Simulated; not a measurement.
## Property card for TiRh

TiRh:
Space group P4/mmm (No. 123); a = 2.9488 Å, b = 2.9488 Å, c = 3.3845 Å, α = 90.00°, β = 90.00°, γ = 90.00°

```
atom  site  symmetry       x       y       z
----  ----  --------  ------  ------  ------
Ti      1d     4/mmm  0.5000  0.5000  0.5000
Rh      1a     4/mmm  0.0000  0.0000  0.0000
```

Space group P4/mmm (No. 123), L1₀ or tetragonal B2; conventional cell a = b = 2.949 Å, c = 3.385 Å, α = β = γ = 90.00°.

Method: r²SCAN in a plane-wave PAW code. The cell and atoms are relaxed at this level. Other levels are named where they apply.

**Cell and energy**

- Volume per atom: 14.72 Å³
- Density: 8.51 g/cm³
- Formation energy from the elements (no fitted shifts): -0.79 eV/atom

**Electronic structure**

- Electronic character: metallic (no gap)
- Density of states at the Fermi level: 1.3 states/eV per atom (mean over ±0.08 eV)

Measured values beside these (the calculation is for a static lattice, so differences also hold thermal and zero-point effects unless the basis says static lattice):

| quantity | measured | r²SCAN | basis and source |
|---|---|---|---|
| ΔH_f (eV/atom) | -0.77 | -0.79 | room temperature; 298 K; as given in Amanda Wang, Ryan Kingsbury, Matthew McDermott et al., Scientific Reports (2021), doi:10.1038/s41598-021-94550-5 |

The workflow started from a Materials Project entry (that database holds measured and hypothetical structures alike); the Crystallography Open Database files this formula in space group No. 123, but the cells were not matched. Whether it is the stable phase at ambient conditions was not checked. The cell was relaxed with r²SCAN under the symmetry of its start; its stability against distortions is not shown here. The run is not spin-polarised. Axis ratios of metals converge slowly with the k-mesh, so a and c are less sure than the volume. The references are the lowest solids computed at this level, not always the standard phases. Scalar-relativistic: spin–orbit coupling is off unless named, which matters more the heavier the elements.

Potentials: the later of the program's two PAW sets.
